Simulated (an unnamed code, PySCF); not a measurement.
# Ladder of methods for the band gap of cubic BN

Reference value: 6.2 eV (measured, 300 K, not corrected to a static lattice; as tabulated in arXiv:1206.3780).

PBE and G0W0@PBE0 are at the measured cell (a = 3.616 Å), PBEsol-D3(BJ) at its own relaxed cell (5.80 Å³/atom).

Question: Put these levels in order of the band gap that they give for cubic BN, smallest first: G0W0@PBE0 (PySCF), PBE (unnamed code), PBEsol-D3(BJ) (unnamed code).

Answer: PBEsol-D3(BJ) (4.31 eV), PBE (4.47 eV), G0W0@PBE0 (6.85 eV)

Differences against the reference: PBE -1.73 eV, PBEsol-D3(BJ) -1.89 eV, G0W0@PBE0 +0.65 eV.

Density-functional gaps are differences of (generalised) Kohn–Sham levels of a static lattice; semilocal ones lie below quasiparticle gaps as a rule. Measured gaps hold zero-point and thermal shifts unless a correction is named.  A ± on a computed value is a rough bar: the spread of its extrapolation, a floor set from checks against published values, or a statistical error. Values are at the measured cell; PBEsol-D3(BJ) at the level's own equilibrium cell. The unnamed code's density-functional and Hartree–Fock values are scalar-relativistic unless marked +SOC, with PAW data made under PBE.

Differences are worked out from the printed values.
